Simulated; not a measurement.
System: spinel ZnGa₂O₄. Method: LDA (PAW).

Numerical settings: plane-wave cutoff 520 eV, 8×8×8 k mesh, Fermi–Dirac smearing 0.01 eV, scalar-relativistic PAW data made under PBE.

The volume scan:

| V (Å³/atom) | E − E_lowest (meV/atom) | P (GPa) |
|---|---|---|
| 9.615 | 11.04 | 9.17 |
| 9.815 | 2.66 | 4.33 |
| 10.015 | 0.00 | 0.00 |
| 10.216 | 2.47 | -3.88 |
| 10.416 | 9.54 | -7.36 |

**Question.** Estimate the bulk modulus from the pressures at 9.815 and 10.216 Å³/atom, and compare it with a fit to all energies.

**Answer.** B = −V dP/dV. Between V = 9.815 and 10.216 Å³/atom, dP/dV = (-3.88 − (4.33))/(10.216 − 9.815) = -20.5 GPa per Å³/atom; at the midpoint 10.015 Å³/atom this gives B ≈ 205 GPa. The third-order Birch–Murnaghan fit gives V0 = 10.015 Å³/atom, B0 = 205 GPa, B′ = 4.5, which lies within 1 % of that estimate.

Shape and atoms are relaxed at each volume.

Measured, for comparison: equilibrium volume per atom 10.34 Å³/atom (temperature not stated, not corrected to a static lattice; as tabulated in Errandonea et al. (2009), arXiv:1005.0264). Computed less measured: equilibrium volume per atom -3.1 %.

Computed values are for the static lattice.

It cost roughly 8 core-minutes of CPU time.
